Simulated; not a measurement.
BAs: computed property card

BAs:
```cif
data_As4B4
_chemical_formula_sum 'As4 B4'
_space_group_name_H-M_alt 'F-43m'
_space_group_IT_number 216
_space_group_name_Hall 'F -4 2 3'
_cell_length_a 4.77169
_cell_length_b 4.77169
_cell_length_c 4.77169
_cell_angle_alpha 90.000
_cell_angle_beta 90.000
_cell_angle_gamma 90.000
loop_
_atom_site_label
_atom_site_type_symbol
_atom_site_symmetry_multiplicity
_atom_site_Wyckoff_symbol
_atom_site_fract_x
_atom_site_fract_y
_atom_site_fract_z
_atom_site_occupancy
As1 As 4 c 0.25000 0.25000 0.25000 1
B1 B 4 a 0.00000 0.00000 0.00000 1
```
(The calculation used a cell of 2 atoms; values per cell refer to that cell.)

Space group F-43m (No. 216), zinc blende; conventional cell a = b = c = 4.7717 Å, α = β = γ = 90.00°.

Method: HSE06 (plane waves, PAW). Structure relaxed to zero pressure with the same functional. Other levels are named where they apply.

Cell and energy:

```json
{
 "volume_per_atom": "13.58 Å³",
 "density": "5.24 g/cm³"
}
```

Electronic structure:

```json
{
  "band_gap": "1.82 eV (indirect)",
  "valence_band_maximum": "at Γ",
  "conduction_band_minimum": "on the Γ–X line, 80 % of the way from Γ (6 equivalent valleys)",
  "smallest_direct_gap_on_the_standard_path": "4.12 eV"
}
```

Mechanics:

```json
{
  "Bulk modulus (Birch–Murnaghan fit)": "146 GPa",
  "Pressure derivative B′": "4.0"
}
```

Charges:

```json
{
 "bader_charges": "As -0.19, B +0.19 e"
}
```

Measured values beside these (the calculation is for a static lattice, so differences also hold thermal and zero-point effects unless the basis says static lattice):

| quantity | measured | HSE06 | basis and source |
|---|---|---|---|
| gap (eV) | 1.82 | 1.82 (no spin–orbit coupling) | indirect, absorption edge; room temperature; sources disagree; as given in Joon Sang Kang, Man Li, Huan Wu et al., Applied Physics Letters (2019), arXiv:1911.11281 |
| a (Å) | 4.777 | 4.772 | room temperature; as given in M J Lucero, T M Henderson, G E Scuseria, Journal of Physics Condensed Matter (2012), arXiv:1111.4515 |
| B₀ (GPa) | 142 | 146 | temperature not stated; as given in PMC11618452 (zinc blende boron arsenide), quoting Tian et al. |

The cell was relaxed with HSE06 under the symmetry of its start. The hybrid was solved on a coarse mesh, the path and, where they were found, the r²SCAN edge points; its band edges are the extreme levels among these. Spin–orbit coupling is left out wherever it is not named.

Potentials: the later of the program's two PAW sets.
